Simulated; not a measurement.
**RuO$_{2}$: computed property card**

RuO2:
```yaml
crystal:
  lattice:
    - [4.48114, 0.00000, 0.00000]
    - [0.00000, 4.48114, 0.00000]
    - [0.00000, 0.00000, 3.10858]
  atoms:
    - { symbol: Ru, position: [0.50000, 0.50000, 0.50000] }
    - { symbol: Ru, position: [0.00000, 0.00000, 0.00000] }
    - { symbol: O, position: [0.80535, 0.19465, 0.50000] }
    - { symbol: O, position: [0.19465, 0.80535, 0.50000] }
    - { symbol: O, position: [0.30535, 0.30535, 0.00000] }
    - { symbol: O, position: [0.69465, 0.69465, 0.00000] }
```

Space group P4_2/mnm (No. 136), rutile; conventional cell a = b = 4.481 Å, c = 3.109 Å, α = β = γ = 90.00°.

Method: r²SCAN (plane waves, PAW). Geometry: relaxed at this level of theory. Other levels are named where they apply.

Cell and energy:

* **Volume per atom**: 10.40 Å³
* **Density**: 7.08 g/cm³
* **Formation energy from the elements (no fitted shifts)**: -1.15 eV/atom

Electronic structure:

* **Electronic character**: metallic (no gap)
* **Density of states at the Fermi level**: 0.49 states/eV per atom (mean over ±0.08 eV)

Measured values beside these (the calculation is for a static lattice, so differences also hold thermal and zero-point effects unless the basis says static lattice):

```tsv
quantity	measured	r²SCAN	basis and source
a (Å)	4.497	4.481	room temperature; as given in Zenji Hiroi, Progress in Solid State Chemistry (2015), arXiv:1503.02262
c (Å)	3.105	3.109	room temperature; as given in Zenji Hiroi, Progress in Solid State Chemistry (2015), arXiv:1503.02262
ΔH_f (eV/atom)	-1.05	-1.15	room temperature; 298 K; as given in arXiv:1811.08952
```

Symmetry was held in the r²SCAN relaxation. The run is not spin-polarised. The references are the lowest solids computed at this level, not always the standard phases (solids in place of the gases). Scalar-relativistic: spin–orbit coupling is off unless named, which matters more the heavier the elements.

Potentials: the earlier of the program's two PAW sets. The files were generated under PBE; for other functionals the program regenerates the frozen cores, and for LDA and PBEsol the local potential too.
